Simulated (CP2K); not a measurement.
# CH2F2 (difluoromethane): PM3

Aim: the energy change on altering one bond length of CH2F2 (difluoromethane) at PM3, from 2 runs. 

The calculation is run with CP2K 2026.2.

2 further runs of the same task are left out: 2 that didn't finish.

**Measured values to compare with.**

NIST CCCBDB quotes, for the gas: dipole moment 1.97 D.

The results are compared with them further down.

### Step 1. The molecule

The species is CH2F2 (5 atoms), meant as a singlet with charge 0. As SMILES, `FCF`. Geometry: relaxed at PBE0-D4/def2-TZVP.

Bond lengths: F1–C2 1.351 Å, C2–F3 1.351 Å, C2–H4 1.093 Å, C2–H5 1.094 Å. Angles: F1–C2–F3 108.6°, F1–C2–H4 108.8°, F1–C2–H5 108.8°, F3–C2–H4 108.8°, F3–C2–H5 108.8°, H4–C2–H5 113.0°.

### Step 2. The energy at PM3

molecule.xyz

```xyz
5

F     -1.073300     0.191200     0.698300
C      0.010100    -0.016900    -0.082300
F      1.090500    -0.179200     0.713200
H     -0.142700    -0.932900    -0.659500
H      0.165300     0.864200    -0.711100
```

molecule.inp

```
&GLOBAL
   PROJECT_NAME molecule
   RUN_TYPE ENERGY
   PRINT_LEVEL MEDIUM
&END

&FORCE_EVAL
   METHOD QS
   &DFT
      &QS
         METHOD PM3
         EPS_DEFAULT 1.0E-10
         &SE
            &COULOMB
               CUTOFF [angstrom] 50
               RC_RANGE [angstrom] 0
            &END
            &EXCHANGE
               CUTOFF [angstrom] 50
               RC_RANGE [angstrom] 0
            &END
         &END
      &END
      ! isolated system
      &POISSON
         PERIODIC NONE
         POISSON_SOLVER ANALYTIC
      &END
      ! SCF settings
      &SCF
         SCF_GUESS ATOMIC
         EPS_SCF 1.0E-07
         MAX_SCF 100
         &DIAGONALIZATION
            ALGORITHM STANDARD
         &END
         &MIXING
            METHOD DIRECT_P_MIXING
            ALPHA 0.4
         &END
      &END
      &PRINT
         &MOMENTS
            PERIODIC F
            REFERENCE COM
            MAX_MOMENT 1
         &END
         &MO ON
            ENERGIES T
            OCCUPATION_NUMBERS T
            NDIGITS 6
            &EACH
               QS_SCF 0
            &END
            ADD_LAST NUMERIC
         &END
         &HIRSHFELD OFF
         &END
      &END
   &END
   ! structure
   &SUBSYS
      ! box in angstrom
      &CELL
         ABC 14.2 13.8 13.4
         PERIODIC NONE
      &END
      &TOPOLOGY
         COORD_FILE_NAME molecule.xyz
         COORD_FILE_FORMAT XYZ
         &CENTER_COORDINATES
         &END
      &END
   &END
&END
```

Run with:

```sh
$ OMP_NUM_THREADS=1 cp2k.psmp molecule.inp > molecule.out
```

The log of the run, shortened:

```text
CP2K| version string:                                       CP2K version 2026.2
[...]
 GLOBAL| Method name                                                        CP2K
[...]
 GLOBAL| Run type                                                         ENERGY
[...]
                             - Atoms:                                          5
[...]
                             - Spherical basis functions:                     14
[...]
 Number of electrons:                                                         20
[...]
     1 P_Mix/Diag. 0.40E+00    0.0     0.69832747       -34.8023589908 -3.48E+01
[...]
    17 DIIS/Diag.  0.34E-07    0.0     0.00000003       -37.8682848188 -3.98E-13
  *** SCF run converged in    17 steps ***
  Core-core repulsion energy [eV]:                            977.69020811223459
  Core Hamiltonian energy [eV]:                             -1757.90063846102294
  Two-electron integral energy [eV]:                         -500.47600768942721
  Electronic energy [eV]:                                   -2008.13864230573677
  Total energy [eV]:                                        -1030.44843419350195
  Atomic reference energy [eV]:                              1025.97839667484527
  Heat of formation [kcal/mol]:                              -103.08152217649646
[...]
 SE_DIPOLE| Moment [Debye]         -0.00318998       0.04912344       1.69059006
 SE_DIPOLE| Derivative [a.u.]       0.00000000       0.00000000       0.00000000
 ENERGY| Total FORCE_EVAL ( QS ) energy [hartree]            -37.868284818790144
[...]
```

It took 1.4 s on 1 thread of Intel Xeon Platinum 8488C (Sapphire Rapids), shared host; peak memory 0.19 GiB.

### Step 3. The distorted shape, same level

molecule.xyz

```xyz
5

F     -1.259544    -0.866143     1.452876
C     -0.176144    -1.074243     0.672276
F      0.904256    -1.236543     1.467776
H     -0.328944    -1.990243     0.095076
H      0.165300     0.864200    -0.711100
```

qs.inp

```
&GLOBAL
    PROJECT qs
    RUN_TYPE ENERGY
    PRINT_LEVEL MEDIUM
&END GLOBAL
&FORCE_EVAL
    METHOD Quickstep
    &DFT
        CHARGE 0
        MULTIPLICITY 1
        # Quickstep
        &QS
            METHOD PM3
            EPS_DEFAULT 1.0E-10
            &SE
                &COULOMB
                    CUTOFF [angstrom] 50
                    RC_RANGE [angstrom] 0
                &END COULOMB
                &EXCHANGE
                    CUTOFF [angstrom] 50
                    RC_RANGE [angstrom] 0
                &END EXCHANGE
            &END SE
        &END QS
        &POISSON
            PERIODIC NONE
            POISSON_SOLVER ANALYTIC
        &END POISSON
        &SCF
            SCF_GUESS ATOMIC
            EPS_SCF 1.0E-07
            MAX_SCF 100
            &DIAGONALIZATION
                ALGORITHM STANDARD
            &END DIAGONALIZATION
            &MIXING
                METHOD DIRECT_P_MIXING
                ALPHA 0.4
            &END MIXING
        &END SCF
        # extra output
        &PRINT
            &MOMENTS
                PERIODIC F
                REFERENCE COM
                MAX_MOMENT 1
            &END MOMENTS
            &MO ON
                ENERGIES T
                OCCUPATION_NUMBERS T
                NDIGITS 6
                &EACH
                    QS_SCF 0
                &END EACH
                ADD_LAST NUMERIC
            &END MO
            &HIRSHFELD OFF
            &END HIRSHFELD
        &END PRINT
    &END DFT
    # atoms, cell and kinds
    &SUBSYS
        &CELL
            ABC [angstrom] 14.2 14.9 14.2
            PERIODIC NONE
        &END CELL
        &TOPOLOGY
            COORD_FILE_NAME molecule.xyz
            COORD_FILE_FORMAT XYZ
            &CENTER_COORDINATES
            &END CENTER_COORDINATES
        &END TOPOLOGY
    &END SUBSYS
&END FORCE_EVAL
```

Run with:

```sh
$ OMP_NUM_THREADS=1 cp2k.psmp -i qs.inp > qs.out 2>&1
```

The log of the run, shortened:

```text
CP2K| version string:                                       CP2K version 2026.2
[...]
 GLOBAL| Method name                                                        CP2K
[...]
 GLOBAL| Run type                                                         ENERGY
[...]
                             - Atoms:                                          5
[...]
                             - Spherical basis functions:                     14
[...]
 Number of electrons:                                                         20
[...]
     1 P_Mix/Diag. 0.40E+00    0.0     0.70218137       -34.9446272402 -3.49E+01
[...]
    17 DIIS/Diag.  0.69E-07    0.0     0.00000006       -37.6653844647 -1.21E-13
  *** SCF run converged in    17 steps ***
  Core-core repulsion energy [eV]:                            929.83182963843092
  Core Hamiltonian energy [eV]:                             -1749.79654624077079
  Two-electron integral energy [eV]:                         -409.92503634298237
  Electronic energy [eV]:                                   -1954.75906441226198
  Total energy [eV]:                                        -1024.92723477383106
  Atomic reference energy [eV]:                              1025.97839667484527
  Heat of formation [kcal/mol]:                                24.24037121796664
[...]
 SE_DIPOLE| Moment [Debye]          0.03256882       0.24989354       1.48670859
 SE_DIPOLE| Derivative [a.u.]       0.00000000       0.00000000       0.00000000
 ENERGY| Total FORCE_EVAL ( QS ) energy [hartree]            -37.665384464703941
[...]
```

It took 1.6 s on 1 thread of Intel Xeon Platinum 8488C (Sapphire Rapids), shared host; peak memory 0.19 GiB.

### Step 4. Summary of results

At PM3:

| quantity | value |
| --- | --- |
| first shape: total energy | -37.86828 Eh |
| first shape: dipole moment | 1.69 D |
| first shape: HOMO energy | -12.87 eV |
| first shape: heat of formation | -103.1 kcal/mol |
| distorted shape: total energy | -37.66538 Eh |
| distorted shape: dipole moment | 1.51 D |
| distorted shape: HOMO energy | -9.66 eV |
| distorted shape: heat of formation | 24.2 kcal/mol |
| energy change with the C2–H5 bond stretched from 1.094 to 2.406 Å | 5.521 eV |

One bond (distorted shape) is far stretched, which a spin-restricted single reference describes badly. With the C2–H5 bond stretched from 1.094 to 2.406 Å the energy rises by 5.52 eV (127 kcal/mol). The first shape isn't relaxed at this level, so the change isn't measured from a minimum. A restricted reference can't describe the breaking bond well at this length. The measured dipole moment is 1.97 D (NIST CCCBDB); the computed value is 0.28 D (14 %) too low.
